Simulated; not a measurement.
Ge:
```xyz
2
Lattice="0.0000 2.8379 2.8379 2.8379 0.0000 2.8379 2.8379 2.8379 0.0000" Properties=species:S:1:pos:R:3 pbc="T T T"
Ge     2.8379     2.8379     2.8379
Ge     4.2568     4.2568     4.2568
```

Relaxed with PBEsol. Special points in fractions of this cell's reciprocal vectors: Γ (0.000, 0.000, 0.000); X (0.500, 0.000, 0.500); U (0.625, 0.250, 0.625); K (0.375, 0.375, 0.750); L (0.500, 0.500, 0.500); W (0.500, 0.250, 0.750).

### Question
List the band energies nearest the Fermi level at these points for PBEsol in a plane-wave PAW code.

### Answer
In eV from the Fermi level; about four levels below and three above (degenerate sets whole), none deeper than 8.9 eV; points with the same levels are listed once.

```tsv
k	below	above
Γ	-0.12 -0.01 -0.01 -0.01	2.51 2.51 2.51
X	-8.88 -8.88 -3.07 -3.07	0.66 0.66 9.39 9.39
U	-8.29 -4.33 -2.63	1.07 3.99 7.08
L	-7.59 -1.41 -1.41	0.08 3.68 3.68
W	-8.78 -8.78 -3.90 -3.90	4.23 4.23 4.61 4.61
```

Space group Fd-3m (diamond). The PBEsol relaxation kept the symmetry of its start. The measured gap is 0.79 eV (static lattice; measured zero-point renormalisation of 52 meV added back; as given in Anna Miglio, Véronique Brousseau-Couture, Emile Godbout et al., npj Computational Materials (2020), arXiv:2011.12765), which this level misses. The Fermi level of a semimetal is unsure by some 0.05 eV on such meshes. Spin–orbit coupling is left out wherever it is not named.

Potentials: the earlier of the program's two PAW sets. The files were generated under PBE; for other functionals the program regenerates the frozen cores, and for LDA and PBEsol the local potential too.
